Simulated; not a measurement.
Q: BN (zinc blende, F-43m) is relaxed with the unnamed program at the r²SCAN level (PAW). What lattice parameters of the conventional cell result?

A: a = 3.610 Å.

Q: Is it a metal or does it have a gap at this level?

A: A gap of 5.00 eV, indirect.

Measured, for comparison: gap (eV) 6.20 [room temperature; 300 K; as given in arXiv:1206.3780] against 5.00; a (Å) 3.593 [static lattice; 0 K; as given in Tamar Goldzak, Xiao Wang, Hong-Zhou Ye et al., The Journal of Chemical Physics (2022), arXiv:2208.04865] against 3.610. The calculation is for a static lattice.

The r²SCAN relaxation kept the symmetry of its start; phonons on a q-mesh show no instability.

Potentials: the later of the program's two PAW sets.
